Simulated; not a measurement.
TiS₂ (CdI2 type, P-3m1), the unnamed program at the LDA level (PAW), all energies at zero smearing, with the estimated change up to a 700 eV cutoff added, with one set of potentials and settings (totals compare only within such a set). Cell of 3 atoms (1 Ti, 2 S): -4193.505 eV.

```tsv
element	reference phase	E (eV/atom)
Ti	P6/mmm, 3 atoms in the cell	-2450.3338
S	Fddd, 32 atoms in the cell	-869.4936
```

Formation energy per atom, worked out: (-4193.505 − 1×(-2450.3338) − 2×(-869.4936))/3 = -1.395 eV/atom (-135 kJ per mol of atoms), at 0 K, without zero-point energy or fitted corrections.

Measured, for comparison: ΔH_f (eV/atom) -1.41 [room temperature; 298 K; as given in Yubo Zhang, Daniil A. Kitchaev, Julia Yang et al., npj Computational Materials (2018), doi:10.1038/s41524-018-0065-z] against -1.39. The calculation is for a static lattice.

The LDA relaxation kept the symmetry of its start; of distortions, only those at the zone centre were tested. The run is not spin-polarised. A crystal of weakly bound layers computed without a dispersion correction: the cell and the soft elastic constants depend strongly on that. The references are the lowest solids computed at this level, not always the standard phases.

Potentials: the earlier of the program's two PAW sets. The files were generated under PBE; for other functionals the program regenerates the frozen cores, and for LDA and PBEsol the local potential too.
